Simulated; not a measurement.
**C4H2: a ladder of functionals and wavefunction methods**

Aim: compute C4H2 with functionals from several rungs and with coupled cluster. The yardstick is the atomisation energy at the CCSD(T) limit.

The runs use an electronic-structure code, Gaussian basis; functionals in def2-TZVPP, the program's frozen cores in correlated methods.

Levels to be run: LDA (SPW92), PBE-D4, revPBE-D4, BLYP-D4, r2SCAN-D4, B97M-V, PBE0-D4, B3LYP-D4, r2SCANh-D4, r2SCAN0-D4, HSE06-D4, BHLYP-D4, CAM-B3LYP-D4, LC-ωPBE, ωB97X-V, ωB97M-V, B2PLYP, PBE-QIDH; CCSD(T)/def2-SVP; CCSD(T)/def2-TZVPP; CCSD(T)/def2-QZVPP; extrapolation to the limit; RPA on PBE.

## (1) Structure used throughout

The geometry comes from an earlier relaxation with PBE0-D4 in a triple-zeta def2 set; it is a stationary point.

6 atoms, charge 0, spin multiplicity 1.

Atoms are counted from 1 here; the program's logs count them from 0.

Bond lengths: C1–C2 1.205 Å, C1–H5 1.064 Å, C2–C3 1.364 Å, C3–C4 1.205 Å, C4–H6 1.064 Å. Angles: C2–C1–H5 180.0°, C1–C2–C3 180.0°, C2–C3–C4 180.0°, C3–C4–H6 180.0°.

## (2) LDA

This LDA is Slater exchange with PW92 correlation.

File in.yaml:

```yaml
crystal:
  periodic: [false, false, false]
  atoms:
    - {symbol: C, position_ang: [1.425955, -1.113221, 0.566784]}
    - {symbol: C, position_ang: [0.519943, -0.409271, 0.199984]}
    - {symbol: C, position_ang: [-0.505973, 0.387875, -0.215363]}
    - {symbol: C, position_ang: [-1.411958, 1.091854, -0.582176]}
    - {symbol: H, position_ang: [2.226562, -1.735245, 0.890864]}
    - {symbol: H, position_ang: [-2.212528, 1.713906, -0.906293]}
basis:
  gaussian: {orbitals: def2-TZVPP}
hamiltonian: {xc: lda}
output: {orbitals: {seedname: orbitals}}
```

Run with:

```
dft run in.yaml --threads 4 --pin off --events-out ev --progress --plain --max-ram 10444MiB
```

Further steps of the session: PBE-D4 (GGA); revPBE-D4 (GGA); BLYP-D4 (GGA); r2SCAN-D4 (meta-GGA); B97M-V (meta-GGA); PBE0-D4 (hybrid); B3LYP-D4 (hybrid); r2SCANh-D4 (hybrid); r2SCAN0-D4 (hybrid); HSE06-D4 (hybrid); BHLYP-D4 (hybrid); CAM-B3LYP-D4 (range-separated); LC-ωPBE (range-separated); ωB97X-V (range-separated); ωB97M-V (range-separated); B2PLYP (double hybrid); PBE-QIDH (double hybrid); CCSD(T) in def2-SVP; CCSD(T) in def2-TZVPP; CCSD(T) in def2-QZVPP; RPA on PBE orbitals.

**Question.** What will the summary of the whole plan be? Wanted: atomisation energy, CCSD(T)/CBS; farthest beyond LDA; mean size of error, GGA; mean size of error, meta-GGA; mean size of error, hybrid; mean size of error, range-separated; mean size of error, double hybrid; gap, smallest and largest; T1 diagnostic.

The runs gave:

```
                               quantity                                                         value
        atomisation energy, CCSD(T)/CBS                                                 2899.6 kJ/mol
 functionals within 14.5 kJ/mol (0.5 %)  r2SCANh-D4, CAM-B3LYP-D4, LC-ωPBE, ωB97M-V, B2PLYP, PBE-QIDH
                    farthest beyond LDA                                        PBE-D4 (+151.4 kJ/mol)
                mean size of error, GGA                                                   87.7 kJ/mol
           mean size of error, meta-GGA                                                   24.9 kJ/mol
             mean size of error, hybrid                                                   49.1 kJ/mol
    mean size of error, range-separated                                                   10.0 kJ/mol
      mean size of error, double hybrid                                                   11.0 kJ/mol
              gap, smallest and largest                     4.76 eV (LDA (SPW92)), 11.72 eV (LC-ωPBE)
                          T1 diagnostic                                                        0.0137
triples share of the correlation energy                                                         5.5 %
```

LDA overbinds by 493.5 kJ/mol (17 %). PBE-D4 is off by +151.4 kJ/mol. Double hybrids carry the basis error of their MP2 part in triple zeta, and no dispersion term here, so their miss is partly the set-up's. The rungs range-separated, double hybrid miss on average by less than the doubt on the reference (14.5 kJ/mol), so they tie; GGA functionals have the largest mean beyond LDA (87.7 kJ/mol). Misses under about 14.5 kJ/mol are within the doubt on the reference itself, which lacks core-valence correlation, relativity and higher excitations. Hartree-Fock recovers 71 % of the binding; the rest is correlation. CCSD(T) in def2-SVP is off by -109.0 kJ/mol, so the small basis spoils what the method gains. Orbital gaps span 4.8 to 11.7 eV; exact exchange widens them. Against the measured enthalpy of formation, CCSD(T)/CBS is off by +19.2 kJ/mol and PBE-D4 by -132.2 kJ/mol. Left out at every level are anharmonicity, which would lower the calculated values a little, and the spin-orbit lowering of the C atoms, which would raise them a little; core-valence correlation, missing in the reference, would lower it. The restricted reference is unstable towards a spin-broken one.

**Sources of the measured values.**

Active Thermochemical Tables 1.112 reports, for the gas of C4H2 at 298.15 K: enthalpy of formation 460.37 ± 0.87 kJ/mol.

Time and hardware: 23 of the runs behind this (inputs of 6 atoms) needed 0.4 s to 1.9 min of wall time each (median 1.4 s), on 4 threads of Arm Neoverse V1. Of these: CCSD(T)/def2-SVP single point, 0.7 s; LC-wPBE/def2-TZVPP single point, 0.8 s; CAM-B3LYP-D4/def2-TZVPP single point, 0.95 s; r2SCAN-D4/def2-TZVPP single point, 1.6 s; wB97M-V/def2-TZVPP single point, 2.8 s; CCSD(T)/def2-QZVPP single point, 1.9 min. Each time covers all that its run computed. The hosts were shared, so the times are rough. The program was a development build.
